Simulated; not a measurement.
Mg3Sb2 (La2O3 or Ni2Al3 type, space group No. 164), plane-wave PAW PBEsol, all energies at zero smearing, with the estimated change up to a 700 eV cutoff added, with one set of potentials and settings (totals compare only within such a set). Cell of 5 atoms (2 Sb, 3 Mg): -18554.235 eV.

```json
[
 {"element": "Sb", "reference phase": "R-3m, 2 atoms in the cell", "E (eV/atom)": "-6408.0873"},
 {"element": "Mg", "reference phase": "P6_3/mmc, 2 atoms in the cell", "E (eV/atom)": "-1912.0511"}
]
```

Formation energy per atom, worked out: (-18554.235 − 2×(-6408.0873) − 3×(-1912.0511))/5 = -0.381 eV/atom (-37 kJ per mol of atoms), at 0 K, without zero-point energy or fitted corrections.

Measured, for comparison: ΔH_f (eV/atom) -0.49 [room temperature; 298 K; sources disagree; as given in Yubo Zhang, Daniil A. Kitchaev, Julia Yang et al., npj Computational Materials (2018), doi:10.1038/s41524-018-0065-z] against -0.38. The calculation is for a static lattice.

Space group P-3m1 (La2O3 or Ni2Al3 type). The cell was relaxed with PBEsol under the symmetry of its start. The references are the lowest solids computed at this level, not always the standard phases. Spin–orbit coupling is left out wherever it is not named.

Potentials: the later of the program's two PAW sets.
